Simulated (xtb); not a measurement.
A run for xtb: GFN2-xTB on N2, a point of a bond scan (R = 0.873 Å).

```
$ xtb mol.xyz --gfn 2 --sp --chrg 0 --uhf 0
2

N     -0.00000000    -0.00000000    -0.54544860
N      0.00000000     0.00000000     0.32726916
```

The head of its log:

```
[...]
           -------------------------------------------------
          |                Calculation Setup                |
           -------------------------------------------------



           -------------------------------------------------
          |                 G F N 2 - x T B                 |
           -------------------------------------------------

        Reference                      10.1021/acs.jctc.8b01176
      * Hamiltonian:
        H0-scaling (s, p, d)           1.850000    2.230000    2.230000
        zeta-weighting                 0.500000
      * Dispersion:
        s8                             2.700000
        a1                             0.520000
        a2                             5.000000
        s9                             5.000000
      * Repulsion:
        kExp                           1.500000    1.000000
        rExp                           1.000000
      * Coulomb:
        alpha                          2.000000
        third order                    shell-resolved
        anisotropic                    true
        a3                             3.000000
        a5                             4.000000
        cn-shift                       1.200000
        cn-exp                         4.000000
        max-rad                        5.000000


          ...................................................
          :                      SETUP                      :
          :.................................................:
          :  # basis functions                   8          :
          :  # atomic orbitals                   8          :
          :  # shells                            4          :
          :  # electrons                        10          :
          :  max. iterations                   250          :
          :  Hamiltonian                  GFN2-xTB          :
          :  restarted?                      false          :
          :  GBSA solvation                  false          :
          :  PC potential                    false          :
          :  electronic temp.          300.0000000     K    :
          :  accuracy                    1.0000000          :
          :  -> integral cutoff          0.2500000E+02      :
          :  -> integral neglect         0.1000000E-07      :
          :  -> SCF convergence          0.1000000E-05 Eh   :
          :  -> wf. convergence          0.1000000E-03 e    :
          :  Broyden damping             0.4000000          :
          :  net charge                          0          :
          :  unpaired electrons                  0          :
          ...................................................

 iter      E             dE          RMSdq      gap      omega  full diag
   1     -5.9704810 -0.597048E+01  0.794E+00    8.03       0.0  T
   2     -5.9716490 -0.116805E-02  0.450E+00    7.57       1.0  T
```

Q: Predict the final total energy.

A: -5.5000 hartree.
